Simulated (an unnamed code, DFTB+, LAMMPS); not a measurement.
**Cohesive energy of fcc Ag: levels of theory against measurement**

Reference value: 2.97 ± 0.008 eV/atom (measured, from 0 K enthalpies of formation; zero-point vibration energy (9/8 kB θD) added; as tabulated in Csonka et al. (2009), arXiv:0903.4037).

Question: What do MEAM library.meam-Ag, GFN1-xTB, PBE, r²SCAN+rVV10, HSE06 give, and how far is each from the reference?

Answer: 
```csv
level (code),value (eV/atom),cell (Å³/atom),error (eV/atom)
MEAM library.meam-Ag (LAMMPS),2.85,16.98,-0.12
GFN1-xTB (DFTB+),3.42,18.55,+0.45
PBE (unnamed code),2.53,17.83,-0.44
r²SCAN+rVV10 (unnamed code),3.17,16.93,+0.20
HSE06 (unnamed code),2.38,17.74,-0.59
```

Leaving aside MEAM library.meam-Ag, GFN1-xTB, which can be fitted to such values or carry a doubt: Closest of these to the reference: r²SCAN+rVV10 (+0.20 eV/atom). Farthest off: HSE06 (-0.59 eV/atom). Every level misses the reference by more than 0.1 eV/atom.

GFN1-xTB: the free atoms are run in the same model without spin. GFN1-xTB: the method was fitted mainly to molecules. Each level is taken at its own relaxed cell. Cutoffs and k meshes differ between the levels. The unnamed code's density-functional and Hartree–Fock values are scalar-relativistic unless marked +SOC, with PAW data made under PBE.

Empirical potentials (MEAM library.meam-Ag) are fitted to chosen data, which need not cover the solid at hand: agreement can be built in, and what lay outside the fit can be far off.

Differences are worked out from the printed values.

The unnamed code is a quantum-chemistry and plane-wave program.
